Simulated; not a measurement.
**B₂H (quartet): trial inputs and their diagnosis at scale of all distances = 0.873**

3 inputs are run for B₂H (quartet) as typed; the log has to tell whether the result can be used and what must change.

Computed with an electronic-structure code, Gaussian basis. Level: the settings change from run to run.

## (1) The system

The geometry derives from a PBE0/def2-TZVP stationary point (not a proven minimum). All distances are scaled together.

3 atoms, charge 0, spin multiplicity 4.

Atoms are counted from 1 here; the program's logs count them from 0.

Bond lengths: B1–B2 1.327 Å, B1–H3 1.029 Å. Angles: B2–B1–H3 180.0°.

Coordinates:

```xyz
3

B     0.00000    0.00000    0.09957
B     0.00000    0.00000   -1.22776
H     0.00000    0.00000    1.12818
```

## (2) Input 1

in.yaml reads:

```yaml
crystal:
  periodic: [false, false, false]
  atoms:
    - {symbol: B, position_ang: [0.000000, 0.000000, 0.099574]}
    - {symbol: B, position_ang: [0.000000, 0.000000, -1.227758]}
    - {symbol: H, position_ang: [0.000000, 0.000000, 1.128184]}
basis:
  gaussian: {orbitals: def2-SVP}
magnetization: {spin_polarized: false, initial_magnetization: 3}
correlation: {method: sc_nevpt2, electrons: outside_noble_gas, active_space: {window: {electrons: 5, orbitals: 5}, states: [{multiplicity: 4, weights: [1, 1]}], root: 2}}
scf: {omitted_lower_state_checks: [cluster_reference]}
```

The run is started by

```bash
$ dft run in.yaml --threads 1 --pin off --events-out ev --progress --plain --max-ram 2393MiB
```

Output:

```text
Error: the active space averages no state 2, counted from zero
```

Run time: 0.03 s. Hardware: 1 thread of Arm Neoverse V2, shared host.

What is wrong: The run was refused. The root asked for lies beyond the states averaged. Fix: average more states or name a lower root.

## (3) Input 2

in.yaml reads:

```yaml
crystal:
  periodic: [false, false, false]
  atoms:
    - {symbol: B, position_ang: [0.000000, 0.000000, 0.099574]}
    - {symbol: B, position_ang: [0.000000, 0.000000, -1.227758]}
    - {symbol: H, position_ang: [0.000000, 0.000000, 1.128184]}
basis:
  gaussian: {orbitals: 6-31G}
magnetization: {spin_polarized: false, initial_magnetization: 3}
correlation: {active_space: {window: {electrons: 5, orbitals: 5}, states: [{multiplicity: 4, weights: [1, 1]}], root: 5}}
scf: {lower_state_search: off}
```

Same command.

Output:

```text
Error: the active space averages no state 5, counted from zero
```

Run time: 0.03 s. Hardware: 1 thread of Arm Neoverse V2, shared host.

Diagnosis: The run was refused. The root asked for lies beyond the states averaged. Cure: average more states or name a lower root.

## (4) Input 3

in.yaml reads:

```yaml
crystal:
  periodic: [false, false, false]
  atoms:
    - {symbol: B, position_ang: [0.000000, 0.000000, 0.052695]}
    - {symbol: B, position_ang: [0.000000, 0.000000, -0.649730]}
    - {symbol: H, position_ang: [0.000000, 0.000000, 0.597035]}
basis:
  gaussian: {orbitals: 6-31G}
magnetization: {spin_polarized: true, initial_magnetization: 3}
correlation: {method: ccsdt_q, electrons: valence}
accuracy: high
scf: {omitted_lower_state_checks: [cluster_reference]}
output: {forces: true}
```

Launched as before.

Output, cut to the lines that bear on the results:

```text
Functional definition: HF
  name "HF"
  cite "Fock, Z. Phys. 61, 126 (1930) doi:10.1007/BF01340294"
  parent pbe
[...]
427 factors; integrals over basis functions are off by at most 3.2e-9 eV
[...]
mean field -1284.33260693 eV, -47.1983527527 hartree, gradient 2.4e-8 eV, S^2 3.764106; 9 other end points of the search recorded, 0 dependent functions left out
2 core orbitals not correlated: weight in the atoms' cores, before any rotation towards them, 0.999 or more for the frozen orbitals, at most 0.000 for the correlated occupied ones
reference -1284.33260693 eV, -47.1983527527 hartree; 5, 2 occupied and 13, 16 virtual orbitals, 427 factors
second order -1.20949121 eV of doubles, -0.00000000 eV of singles
cycle   1  -1.46783592 eV  change   -2.6e-1 eV  update   4.4e-2
[...]
cycle  24  -1.66409484 eV  change   3.7e-10 eV  update  2.0e-10
perturbative correction -0.00029001 eV, -0.0000106576 hartree
[...]
Total energy: -1285.99699177 eV, -47.2595177676 hartree
Atom 0 at     0.000000     0.000000     0.052695 Å, force     0.000000    -0.000000    79.621781 eV/Å
Atom 1 at     0.000000     0.000000    -0.649730 Å, force    -0.000000     0.000000  -198.703139 eV/Å
Atom 2 at     0.000000     0.000000     0.597035 Å, force     0.000000     0.000000   119.081358 eV/Å
Dipole moment:     0.000000    -0.000000     0.152398 e Å
Checks for a lower state left out: cluster_reference
```

It took 7 s on 1 thread of Arm Neoverse V2, shared host.

What is wrong: The run converged, which proves nothing about the input. The coordinates are scaled by the bohr-ångström factor. The shortest distance is 0.54 Å, against 1.03 Å in the geometry of step 1. Its energy belongs to another geometry. To mend it, restore the coordinates in ångström.

## (5) Summary

```tsv
input	level	ended	cause	time
1	NEVPT2(5,5)/def2-SVP	refused	the root asked for lies beyond the states averaged	0.03 s
2	CASSCF(5,5)/6-31G	refused	the root asked for lies beyond the states averaged	0.03 s
3	CCSDT(Q) on UHF/6-31G	converged	the coordinates are scaled by the bohr-ångström factor	7 s
```

2 refused, 1 converged. The input that converges on a wrong geometry or spin is the dangerous one: no error points at it, so geometry and ⟨S²⟩ have to be checked.
